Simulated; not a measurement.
According to DFT-PBE with PAW potentials, TiPbO$_{3}$ in the cubic perovskite structure (Pm-3m) relaxes to a = 3.967 Å. Ti has 6 nearest neighbours from 1.98 Å (octahedral); Pb has 12 nearest neighbours from 2.80 Å (cuboctahedral). Its formation energy from the elements is -2.25 eV/atom, with no fitted shifts.

The Kohn–Sham gap is 1.66 eV (smallest direct gap 1.66 eV). The valence maximum lies at X and the conduction minimum at Γ. The screened hybrid HSE06 puts the gap at 2.75 eV. Gap from PBE with spin–orbit coupling: 1.62 eV. The hole mass is 0.24, 0.77, 0.77 mₑ (principal values).

The bulk modulus is 173 GPa. The relaxed-ion elastic constants in GPa are C11 = 282, C12 = 119, C44 = 97.7. The elastic constants imply a Debye temperature near 480 K. Perturbation theory gives ε∞ = 8.50. Born charges are Ti +7.27, Pb +3.86, O -3.71 e. The phonon dispersion is unstable, down to 193i cm⁻¹. Without the LO–TO term the highest mode at Γ lies at 460 cm⁻¹. Bader charges are Ti +2.25, Pb +1.39, O -1.21 e.

Measured, for comparison: a (Å) 3.930 [0 K or low temperature; 0 K; as given in D. I. Bilc, R. Orlando, R. Shaltaf et al., Physical Review B (2008), arXiv:0805.0753] against 3.967. The calculation is for a static lattice.

This is a known high-temperature phase of the composition, computed here at zero pressure and temperature. The PBE relaxation kept the symmetry of its start. The run is not spin-polarised. The references are the lowest solids computed at this level, not always the standard phases (solids in place of the gases). Scalar-relativistic: spin–orbit coupling is off unless named, which matters more the heavier the elements.

Potentials: the later of the program's two PAW sets.
